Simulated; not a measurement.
LiTaO$_{3}$, first-principles data

LiTaO3:
```yaml
crystal:
  lattice:
    - [2.56981, 1.48368, 4.59082]
    - [-2.56981, 1.48368, 4.59082]
    - [0.00000, -2.96736, 4.59082]
  atoms:
    - { symbol: Li, position: [0.71708, 0.71708, 0.71708] }
    - { symbol: Li, position: [0.21708, 0.21708, 0.21708] }
    - { symbol: Ta, position: [0.00021, 0.00021, 0.00021] }
    - { symbol: Ta, position: [0.50021, 0.50021, 0.50021] }
    - { symbol: O, position: [0.63488, 0.88231, 0.27442] }
    - { symbol: O, position: [0.88231, 0.27442, 0.63488] }
    - { symbol: O, position: [0.27442, 0.63488, 0.88231] }
    - { symbol: O, position: [0.13488, 0.77442, 0.38231] }
    - { symbol: O, position: [0.38231, 0.13488, 0.77442] }
    - { symbol: O, position: [0.77442, 0.38231, 0.13488] }
```

Space group R3c (No. 161); conventional cell a = 5.1396 Å, b = 5.1396 Å, c = 13.7724 Å, α = 90.00°, β = 90.00°, γ = 120.00°.

Method: PBEsol (plane waves, PAW). Structure relaxed to zero pressure with the same functional. Other levels are named where they apply.

### Cell and energy

```yaml
volume_per_atom: 10.50 Å³
density: 7.46 g/cm³
Formation energy from the elements (no fitted shifts): -2.72 eV/atom
```

### Electronic structure

```yaml
band_gap: 3.79 eV (smallest direct gap 3.82 eV)
valence_band_maximum: off the standard path, at k = (0.135, 0.167, 0.177) in fractions of the reciprocal vectors
conduction_band_minimum: at Γ
Electron effective mass, band 1 of 2 at the edge: 2.4 along x, 0.58 along z (mₑ)
Electron effective mass, band 2 of 2 at the edge: 1.1 along x, 0.58 along z (mₑ)
HSE06 gap on the PBEsol cell: 5.37 eV
Gap with spin–orbit coupling: 3.67 eV
```

### Mechanics

```yaml
Bulk modulus (Birch–Murnaghan fit): 121 GPa
Pressure derivative B′: 5.3
Elastic constants (relaxed ions, GPa): C11 = 231, C12 = 51.1, C13 = 82.4, C14 = -9.2, C33 = 271, C44 = 92.4
mechanical_stability: stable (all eigenvalues of C positive)
hill_bulk_and_shear_moduli: 128 and 88.7 GPa
Young's modulus: 216 GPa
Poisson's ratio: 0.22
debye_temperature_from_the_elastic_constants: 519 K
Piezoelectric stress constants (proper, relaxed ions, C/m²): e15 = e24 = -2.79, e16 = e21 = 2.07, e22 = -2.07, e31 = e32 = 0.12, e33 = -1.57
```

### Dielectric response

```yaml
Electronic dielectric constant ε∞ (DFPT): 5.06 (xx = yy), 5.17 (zz)
Static dielectric constant ε0 (ions relaxed, cell fixed): 42.7 (xx = yy), 37.6 (zz)
Born charges (a third of the trace): Li +1.12, Ta +7.29, O -2.80 e
Largest static χ(2) component: 35 pm/V
```

### Phonons

```yaml
Highest zone-centre frequency (without LO–TO term): 112.0 meV
zone_centre_stability: no imaginary mode at Γ
```

Measured values beside these (the calculation is for a static lattice, so differences also hold thermal and zero-point effects unless the basis says static lattice):

```tsv
quantity	measured	PBEsol	basis and source
gap (eV)	3.93	3.79 (3.67 with spin–orbit coupling); HSE06 5.37	experimental column, as cited; temperature not stated; as given in arXiv:1204.4024
ΔH_f (eV/atom)	-2.94	-2.72	room temperature; 298 K; as given in Amanda Wang, Ryan Kingsbury, Matthew McDermott et al., Scientific Reports (2021), doi:10.1038/s41598-021-94550-5
```

The cell was relaxed with PBEsol under the symmetry of its start. The run is not spin-polarised. Signs of piezoelectric constants follow the polarity of the cell as given. The references are the lowest solids computed at this level, not always the standard phases (solids in place of the gases). Scalar-relativistic: spin–orbit coupling is off unless named, which matters more the heavier the elements.

Potentials: the later of the program's two PAW sets.
